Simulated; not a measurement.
According to DFT-LDA with PAW potentials, WS$_{2}$ in the hexagonal phase (P6_3/mmc; W on 2c, S on 4f) relaxes to a = 3.127 Å, c = 12.156 Å. W has 6 nearest neighbours from 2.39 Å (trigonal prismatic); S has 3 nearest neighbours from 2.39 Å (trigonal pyramidal). Its formation energy from the elements is -955 meV/atom, with no fitted shifts.

It is gapped at this level: 0.83 eV (indirect). The valence maximum lies at Γ and the conduction minimum on the K–Γ line, 47 % of the way from K (6 equivalent valleys). Electrons at the band edge weigh 0.42, 0.48, 0.52 mₑ (principal values). The hole mass is 0.58, 0.58, 0.81 mₑ (principal values).

The relaxed-ion elastic constants in GPa are C11 = 263, C12 = 56.3, C13 = 10.5, C33 = 51.4, C44 = 20.4. The elastic constants imply a Debye temperature near 312 K. Perturbation theory gives ε∞ = 14.1 (xx = yy), 6.79 (zz). Letting the ions move raises it to ε0 = 14.2 (xx = yy), 6.83 (zz). Born charges are W -0.68, S +0.34 e. The phonon dispersion is stable (no imaginary branch). Without the LO–TO term the highest mode at Γ lies at 441 cm^-1.

Measured, for comparison: gap (eV) 1.35 [bulk 2H; room temperature; as given in Carlos M. O. Bastos, Rafael Besse, Juarez L. F. Da Silva et al., Physical Review Materials (2019), arXiv:1903.08112] against 0.83 (no spin–orbit coupling); a (Å) 3.153 [room temperature; 300 K; as given in arXiv:1605.07067] against 3.127; c (Å) 12.323 [room temperature; 300 K; as given in arXiv:1605.07067] against 12.156. The calculation is for a static lattice.

The LDA relaxation kept the symmetry of its start. No spin polarisation was allowed. A crystal of weakly bound layers computed without a dispersion correction: the cell and the soft elastic constants depend strongly on that. The references are the lowest solids computed at this level, not always the standard phases. Spin–orbit coupling is left out wherever it is not named.

Potentials: the later of the program's two PAW sets.
